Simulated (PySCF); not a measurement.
# C2H6O3S: electronic excitations at several levels of theory, part 2 of 2

PySCF 2.14.0. Atoms count from 0. The steps go on from the part before.

### 6 TDDFT and polarisability: PBE0/6-31G*

Job settings and geometry (Å):

```
{"job": {"kind": "uv", "xc": "PBE0", "basis": "6-31G*"}, "charge": 0, "multiplicity": 1}
C     -2.466235     0.041919     0.091275
O     -1.176623     0.563464    -0.171383
S      0.030899    -0.223784     0.630435
O      0.052923    -1.618845     0.185450
O      1.136083     0.629430    -0.248134
C      2.475718     0.253522     0.013469
H     -2.539764    -1.015372    -0.209614
H     -3.164941     0.638018    -0.508932
H     -2.741072     0.138588     1.156814
H      2.648457    -0.808265    -0.225309
H      3.101216     0.875444    -0.638958
H      2.758812     0.443120     1.064159
```

With the program's defaults for keys left out, this is: TDDFT PBE0/6-31G*, vertical, gas phase, core orbitals frozen in the response.

Output:

```text
coarse grid: 10776 points
cycle   1  E = -702.9744704999  dE =  1.106e+00  |g| = 1.015e+00  |ddm| = 3.577e+00
cycle   2  E = -702.4619429688  dE =  5.125e-01  |g| = 1.883e+00  |ddm| = 2.426e+00
cycle   3  E = -703.1531299250  dE = -6.912e-01  |g| = 3.417e-01  |ddm| = 1.817e+00
cycle   4  E = -703.1745672291  dE = -2.144e-02  |g| = 1.145e-01  |ddm| = 3.890e-01
cycle   5  E = -703.1770718383  dE = -2.505e-03  |g| = 1.296e-02  |ddm| = 9.770e-02
cycle   6  E = -703.1771102749  dE = -3.844e-05  |g| = 4.008e-03  |ddm| = 1.459e-02
cycle   7  E = -703.1771139525  dE = -3.678e-06  |g| = 8.899e-04  |ddm| = 3.484e-03
final grid: 100024 points
cycle   8  E = -703.1134138748  dE = -1.068e-05  |g| = 1.043e-02  |ddm| = 2.069e-02
cycle   9  E = -703.1133991073  dE =  1.477e-05  |g| = 1.371e-02  |ddm| = 1.701e-02
cycle  10  E = -703.1134365487  dE = -3.744e-05  |g| = 1.693e-03  |ddm| = 9.857e-03
cycle  11  E = -703.1134371615  dE = -6.128e-07  |g| = 3.244e-04  |ddm| = 1.708e-03
cycle  12  E = -703.1134371760  dE = -1.451e-08  |g| = 1.802e-04  |ddm| = 3.968e-04
cycle  13  E = -703.1134371823  dE = -6.359e-09  |g| = 2.104e-05  |ddm| = 1.652e-04
cycle  14  E = -703.1134371824  dE = -8.572e-11  |g| = 7.573e-06  |ddm| = 2.362e-05
converged SCF energy = -703.1134371824

Static polarisability (au): isotropic 49.117, principal 37.574 44.930 64.848

Singlet excitations
state   eV       nm        f      main configurations
  1   5.9968    206.8   0.07169   H->L 0.94
  2   6.8226    181.7   0.00159   H-1->L 0.93
  3   6.8866    180.0   0.00527   H-2->L 0.96
  4   7.3155    169.5   0.00914   H->L+1 0.62, H-3->L 0.36
  5   8.1651    151.8   0.00300   H-1->L+1 0.94
  6   8.2022    151.2   0.06775   H-3->L 0.42, H->L+1 0.22, H-2->L+1 0.15
  7   8.4734    146.3   0.02767   H-2->L+1 0.61, H->L+2 0.28
  8   8.5244    145.4   0.02066   H->L+2 0.66, H-2->L+1 0.19
  9   8.7801    141.2   0.00788   H-3->L+1 0.95
 10   8.9838    138.0   0.01398   H-4->L 0.91

Triplet excitations (Tamm-Dancoff, eV): 4.7662 6.0963 6.2622 6.4390
```

It took 8.5 s on 1 thread of Arm Neoverse V2, shared host; peak memory 0.53 GiB.

This run: HOMO -7.44 eV, LUMO 0.07 eV; lowest singlet 6.00 eV.

### 7 TDDFT and polarisability: PBE0/def2-SVP

Same as in step 6 but for these lines:

```diff
@@ -1,2 +1,2 @@
-{"job": {"kind": "uv", "xc": "PBE0", "basis": "6-31G*"}, "charge": 0, "multiplicity": 1}
+{"job": {"kind": "uv", "xc": "PBE0", "basis": "def2-SVP"}, "charge": 0, "multiplicity": 1}
 C     -2.466235     0.041919     0.091275
```

With the program's defaults for keys left out, this is: TDDFT PBE0/def2-SVP, vertical, gas phase, core orbitals frozen in the response.

Output:

```text
coarse grid: 10776 points
cycle   1  E = -702.4719618327  dE =  1.084e+00  |g| = 1.038e+00  |ddm| = 3.746e+00
cycle   2  E = -701.9268036592  dE =  5.452e-01  |g| = 1.941e+00  |ddm| = 2.532e+00
cycle   3  E = -702.6550067233  dE = -7.282e-01  |g| = 3.607e-01  |ddm| = 1.901e+00
cycle   4  E = -702.6786948185  dE = -2.369e-02  |g| = 1.221e-01  |ddm| = 4.216e-01
cycle   5  E = -702.6815499480  dE = -2.855e-03  |g| = 1.163e-02  |ddm| = 1.036e-01
cycle   6  E = -702.6815801611  dE = -3.021e-05  |g| = 3.459e-03  |ddm| = 1.368e-02
cycle   7  E = -702.6815828173  dE = -2.656e-06  |g| = 9.332e-04  |ddm| = 3.396e-03
final grid: 100024 points
cycle   8  E = -702.7760335027  dE = -1.790e-05  |g| = 1.126e-02  |ddm| = 2.784e-02
cycle   9  E = -702.7760148347  dE =  1.867e-05  |g| = 1.504e-02  |ddm| = 1.914e-02
cycle  10  E = -702.7760588304  dE = -4.400e-05  |g| = 1.673e-03  |ddm| = 1.117e-02
cycle  11  E = -702.7760594407  dE = -6.103e-07  |g| = 2.712e-04  |ddm| = 1.737e-03
cycle  12  E = -702.7760594484  dE = -7.708e-09  |g| = 1.924e-04  |ddm| = 3.669e-04
cycle  13  E = -702.7760594556  dE = -7.169e-09  |g| = 2.741e-05  |ddm| = 1.846e-04
cycle  14  E = -702.7760594557  dE = -1.476e-10  |g| = 9.001e-06  |ddm| = 3.150e-05
converged SCF energy = -702.7760594557

Static polarisability (au): isotropic 48.726, principal 36.261 44.568 65.349

Singlet excitations
state   eV       nm        f      main configurations
  1   6.0172    206.0   0.07623   H->L 0.94
  2   6.8550    180.9   0.00135   H-1->L 0.93
  3   6.8914    179.9   0.00479   H-2->L 0.96
  4   7.3948    167.7   0.00603   H->L+1 0.59, H-3->L 0.39
  5   8.2106    151.0   0.06912   H-3->L 0.43, H->L+1 0.29, H-2->L+1 0.09
  6   8.2858    149.6   0.00071   H-1->L+1 0.94
  7   8.5556    144.9   0.01315   H-2->L+1 0.82
  8   8.6852    142.8   0.01565   H->L+4 0.74, H->L+2 0.12
  9   8.8923    139.4   0.00211   H-3->L+1 0.64, H->L+3 0.13, H-4->L 0.12
 10   8.9183    139.0   0.03863   H->L+2 0.52, H-3->L+1 0.22, H-4->L 0.08

Triplet excitations (Tamm-Dancoff, eV): 4.7673 6.1147 6.3448 6.4382
```

It took 10 s on 1 thread of Arm Neoverse V2, shared host; peak memory 0.55 GiB.

Key values: HOMO -7.54 eV, LUMO -0.01 eV; lowest singlet 6.02 eV.

### 8 Excited states and response: PBE0/def2-TZVP

Same as in step 7 but for these lines:

```diff
@@ -1,2 +1,2 @@
-{"job": {"kind": "uv", "xc": "PBE0", "basis": "def2-SVP"}, "charge": 0, "multiplicity": 1}
+{"job": {"kind": "uv", "xc": "PBE0", "basis": "def2-TZVP"}, "charge": 0, "multiplicity": 1}
 C     -2.466235     0.041919     0.091275
```

With the program's defaults for keys left out, this is: TDDFT PBE0/def2-TZVP, vertical, gas phase, core orbitals frozen in the response.

Output:

```text
coarse grid: 10776 points
cycle   1  E = -703.1189768518  dE =  1.057e+00  |g| = 1.053e+00  |ddm| = 2.776e+00
cycle   2  E = -702.5530930612  dE =  5.659e-01  |g| = 2.026e+00  |ddm| = 1.739e+00
cycle   3  E = -703.2971608892  dE = -7.441e-01  |g| = 3.008e-01  |ddm| = 1.269e+00
cycle   4  E = -703.3107130264  dE = -1.355e-02  |g| = 1.480e-01  |ddm| = 2.570e-01
cycle   5  E = -703.3145922552  dE = -3.879e-03  |g| = 1.653e-02  |ddm| = 8.875e-02
cycle   6  E = -703.3146495192  dE = -5.726e-05  |g| = 3.977e-03  |ddm| = 1.401e-02
cycle   7  E = -703.3146525921  dE = -3.073e-06  |g| = 1.075e-03  |ddm| = 2.897e-03
final grid: 100024 points
cycle   8  E = -703.3130904141  dE = -4.099e-05  |g| = 1.244e-02  |ddm| = 3.431e-02
cycle   9  E = -703.3130663394  dE =  2.407e-05  |g| = 1.684e-02  |ddm| = 1.387e-02
cycle  10  E = -703.3131166983  dE = -5.036e-05  |g| = 2.231e-03  |ddm| = 8.725e-03
cycle  11  E = -703.3131175745  dE = -8.762e-07  |g| = 4.299e-04  |ddm| = 1.566e-03
cycle  12  E = -703.3131176093  dE = -3.481e-08  |g| = 1.533e-04  |ddm| = 2.988e-04
cycle  13  E = -703.3131176124  dE = -3.113e-09  |g| = 7.774e-05  |ddm| = 1.207e-04
cycle  14  E = -703.3131176135  dE = -1.099e-09  |g| = 8.880e-06  |ddm| = 4.755e-05
cycle  15  E = -703.3131176135  dE = -1.114e-11  |g| = 4.743e-06  |ddm| = 7.548e-06
converged SCF energy = -703.3131176135

Static polarisability (au): isotropic 56.533, principal 44.497 51.729 73.374

Singlet excitations
state   eV       nm        f      main configurations
  1   5.9337    208.9   0.07182   H->L 0.95
  2   6.7693    183.2   0.00140   H-1->L 0.93
  3   6.8584    180.8   0.00543   H-2->L 0.96
  4   7.1942    172.3   0.01451   H->L+1 0.69, H-3->L 0.26
  5   7.9466    156.0   0.05472   H-3->L 0.60, H->L+1 0.19
  6   8.0522    154.0   0.00583   H-1->L+1 0.94
  7   8.2772    149.8   0.04177   H->L+4 0.86
  8   8.3326    148.8   0.01187   H-2->L+1 0.89
  9   8.5242    145.4   0.02827   H->L+2 0.90
 10   8.5698    144.7   0.00725   H->L+3 0.91

Triplet excitations (Tamm-Dancoff, eV): 4.6838 6.1256 6.1621 6.4604
```

Wall time 30 s (1 thread of Arm Neoverse V2, shared host); peak memory 0.91 GiB.

In short: HOMO -7.71 eV, LUMO -0.28 eV; lowest singlet 5.93 eV.

### 9 Side by side: electronic excitations

Excitations and ground-state properties, with basis size and wall time:

```csv
run,lowest singlet (eV),brightest (eV),f,gap (eV),α (Å³),μ (D),functions,time
CAM-B3LYP/def2-SVPD,5.97,7.96,0.073,9.84,8.92,1.65,184,75 s
wB97X-D/def2-SVPD,5.97,8.04,0.077,11.04,8.87,1.59,184,79 s
LC-wPBE/def2-SVPD,6.07,8.34,0.118,12.30,8.70,1.62,184,1.9 min
PBE0/6-31G*,6.00,6.00,0.072,7.51,7.28,1.55,100,8.5 s
PBE0/def2-SVP,6.02,6.02,0.076,7.52,7.22,1.62,118,10 s
PBE0/def2-TZVP,5.93,5.93,0.072,7.43,8.38,1.50,228,30 s
```

Measured dipole: 3.09 D (gas; NIST CCCBDB Release 22 (SRD 101), experimental dipoles).

### 10 Results

What follows sums up all 2 parts.

| quantity | value |
| --- | --- |
| rotational constants (main isotopes) | 6.97, 2.02, 1.69 GHz |
| lowest singlet (CAM-B3LYP/def2-SVPD) | 5.97 eV (208 nm), f = 0.072 |
| brightest single state of those computed | state 6, 7.96 eV, f = 0.073 |
| lowest triplet | 4.81 eV |
| vertical ionisation energy (ΔSCF) | 10.20 eV |
| range of the lowest singlet | 5.93 to 6.07 eV |

Single values in the summary come from the first run of each kind that ended normally (CAM-B3LYP/def2-SVPD), which need not be the best level. The start was shaken at random, so part of the energy gained undoes that. The optimisation took 9 steps and gained 0.717 eV; among the close pairs (by a distance rule), O1–S2 changed most, from 1.563 to 1.649 Å. The first singlet state (HOMO→LUMO 0.89) lies at 5.97 eV and is bright; of the 10 states computed, the strongest absorption comes from state 6 at 7.96 eV. The lowest triplet lies 1.15 eV below the lowest singlet (triplets in Tamm-Dancoff, singlets in full TDDFT). The orbital energy would give 9.29 eV for ionisation, ΔSCF gives 10.20 eV. The dipole moment, 1.65 D, compares with 3.09 D measured (one conformer here). The lowest singlet runs from 5.93 eV (PBE0/def2-TZVP) to 6.07 eV (LC-wPBE/def2-SVPD), while the orbital gap spans 7.43 to 12.30 eV. The lowest state need not be the same one in every run. The runs solved for a few states only, so the brightest column depends on that window.
